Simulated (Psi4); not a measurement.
# H2S (SMILES S): r2SCAN/aug-cc-pVTZ

What is the energy change on altering one bond length of H2S at r2SCAN/aug-cc-pVTZ? 

Program for the calculation: Psi4 1.11.

**The experiment to reproduce.**

From NIST CCCBDB, for the gas: dipole moment 0.97 D.

The runs below are set against these values where they give the same quantity.

## Step 1: The molecule

H2S: 3 atoms, total charge 0, spin state singlet. As SMILES, `S`. The coordinates come from a PBE0-D4/def2-TZVP relaxation.

Bond lengths: S1–H2 1.341 Å, S1–H3 1.341 Å. Angles: H2–S1–H3 92.3°.

## Step 2: Energy and gradient at r2SCAN/aug-cc-pVTZ

Contents of h2s.xyz:

```xyz
3
H2S
S      0.495500    -0.280600     0.243900
H      0.097900     0.997700     0.162400
H     -0.593400    -0.717100    -0.406300
```

Contents of h2s_ase.py:

```python
import numpy as np
from ase.calculators.psi4 import Psi4
from ase.io import read

mol = read('h2s.xyz')
calc = Psi4(atoms=mol, method='r2scan', basis='aug-cc-pVTZ', memory='1600MB', num_threads=1, charge=0, multiplicity=1, label='calc')
calc.psi4.set_options({'puream': True, 'e_convergence': 1e-09, 'd_convergence': 1e-08, 'scf_type': 'pk', 'dft_radial_points': 99, 'dft_spherical_points': 590})
mol.calc = calc

forces = mol.get_forces()
print(f'energy: {mol.get_potential_energy():.6f} eV')
print('forces / eV A^-1')
print(np.round(forces, 5))
```

On the command line:

```
$ python h2s_ase.py
```

calc.dat:

```text
[...]
  Running in c1 symmetry.
[...]
  Nuclear repulsion =   12.899079478906824
[...]
  Multiplicity = 1
[...]
  Nalpha       = 9
  Nbeta        = 9
[...]
    Number of basis functions: 96
[...]
   @RKS iter   1:  -399.32246076415436   -1.30134e-01   3.72131e-03 ADIIS/DIIS
[...]
   @RKS iter   9:  -399.37932966748042    0.00000e+00   9.34966e-09 DIIS
[...]
    Orbital Energies [Eh]
    ---------------------
    Doubly Occupied:
       1A    -88.571125     2A     -7.864716     3A     -5.811150
       4A     -5.807903     5A     -5.801441     6A     -0.709747
       7A     -0.421254     8A     -0.344997     9A     -0.241195
[...]
  @RKS Final Energy:  -399.37932966748042
   => Energetics <=
    Nuclear Repulsion Energy =             12.8990794789068239
    One-Electron Energy =                -576.6798813404086559
    Two-Electron Energy =                 190.7623042563251943
    DFT Exchange-Correlation Energy =     -26.3608320623038139
    Empirical Dispersion Energy =           0.0000000000000000
    VV10 Nonlocal Energy =                  0.0000000000000000
    Total Energy =                       -399.3793296674804196
[...]
 Multipole Moments:
 ------------------------------------------------------------------------------------
     Multipole            Electronic (a.u.)      Nuclear  (a.u.)        Total (a.u.)
 ------------------------------------------------------------------------------------
 L = 1.  Multiply by 2.5417464519 to convert [e a0] to [Debye]
 Dipole X            :          0.9802533           -1.3097405           -0.3294872
 Dipole Y            :         -0.5551012            0.7417017            0.1866004
 Dipole Z            :          0.4825116           -0.6446936           -0.1621821
 Magnitude           :                                                    0.4119278
[...]
  -Total Gradient:
     Atom            X                  Y                   Z
    ------   -----------------  -----------------  -----------------
       1       -0.002062638925     0.001201174133    -0.001011702355
       2        0.000690658804    -0.001353305904     0.000235615927
       3        0.001287860066     0.000199608745     0.000734662662
[...]
```

On the terminal:

```text
energy: -10867.665110 eV
forces / eV A^-1
[[ 0.10607 -0.06177  0.05202]
 [-0.03552  0.06959 -0.01212]
 [-0.06622 -0.01026 -0.03778]]
```

It took 27 s on 1 thread of Intel Xeon 6975P-C (Granite Rapids), shared host; peak memory 1 GiB.

## Step 3: The distorted shape: a single-point energy at r2SCAN/aug-cc-pVTZ

Contents of h2s.inp:

```
memory 1.6 GB

molecule geom {
  0 1
  S      0.822132    -0.149665     0.438938
  H      0.424532     1.128635     0.357438
  H     -0.593400    -0.717100    -0.406300
  symmetry c1
}

set {
  reference rks
  puream true
  e_convergence 1e-09
  d_convergence 1e-08
  scf_type pk
  dft_radial_points 99
  dft_spherical_points 590
}

energy("r2scan/aug-cc-pVTZ")
```

On the command line:

```
$ psi4 -n 1 h2s.inp h2s.out
```

h2s.out:

```text
[...]
  Running in c1 symmetry.
[...]
  Nuclear repulsion =   11.404936181767493
[...]
  Multiplicity = 1
[...]
  Nalpha       = 9
  Nbeta        = 9
[...]
    Number of basis functions: 96
[...]
   @RKS iter   1:  -399.27216663269155   -1.98831e-01   3.75841e-03 DIIS/ADIIS
[...]
   @RKS iter  10:  -399.33769047076635   -7.90124e-12   3.08085e-09 DIIS
[...]
    Orbital Energies [Eh]
    ---------------------
    Doubly Occupied:
       1A    -88.590418     2A     -7.878460     3A     -5.825900
       4A     -5.822357     5A     -5.814693     6A     -0.685635
       7A     -0.390276     8A     -0.334394     9A     -0.239022
[...]
  @RKS Final Energy:  -399.33769047076635
   => Energetics <=
    Nuclear Repulsion Energy =             11.4049361817674928
    One-Electron Energy =                -573.6555808767639064
    Two-Electron Energy =                 189.1755713110767374
    DFT Exchange-Correlation Energy =     -26.2626170868467135
    Empirical Dispersion Energy =           0.0000000000000000
    VV10 Nonlocal Energy =                  0.0000000000000000
    Total Energy =                       -399.3376904707663471
[...]
 Multipole Moments:
 ------------------------------------------------------------------------------------
     Multipole            Electronic (a.u.)      Nuclear  (a.u.)        Total (a.u.)
 ------------------------------------------------------------------------------------
 L = 1.  Multiply by 2.5417464519 to convert [e a0] to [Debye]
 Dipole X            :          1.4352922           -1.7931304           -0.3578382
 Dipole Y            :         -0.4406302            0.6291489            0.1885187
 Dipole Z            :          0.0000000           -0.0000000            0.0000000
 Magnitude           :                                                    0.4044595
[...]
```

Run time: 20 s. Hardware: 1 thread of Intel Xeon 6975P-C (Granite Rapids), shared host; peak memory 0.96 GiB.

## Step 4: Outcome

At r2SCAN/aug-cc-pVTZ:

```
                                                         quantity          value
                                        first shape: total energy  -399.37933 Eh
                                       first shape: dipole moment         1.05 D
                                         first shape: HOMO energy       -6.56 eV
                                         first shape: LUMO energy       -0.18 eV
                                       first shape: HOMO–LUMO gap        6.39 eV
                            first shape: largest force on an atom     0.133 eV/Å
                                    distorted shape: total energy  -399.33769 Eh
                                   distorted shape: dipole moment         1.03 D
                                     distorted shape: HOMO energy       -6.50 eV
                                     distorted shape: LUMO energy       -2.55 eV
                                   distorted shape: HOMO–LUMO gap        3.95 eV
energy change with the S1–H3 bond stretched from 1.341 to 1.744 Å       1.133 eV
```

With the S1–H3 bond stretched from 1.341 to 1.744 Å the energy rises by 1.13 eV (109 kJ/mol). The first shape isn't relaxed at this level, so the change isn't measured from a minimum. The measured dipole moment is 0.97 D (NIST CCCBDB); the computed value is 0.08 D (8 %) too high.
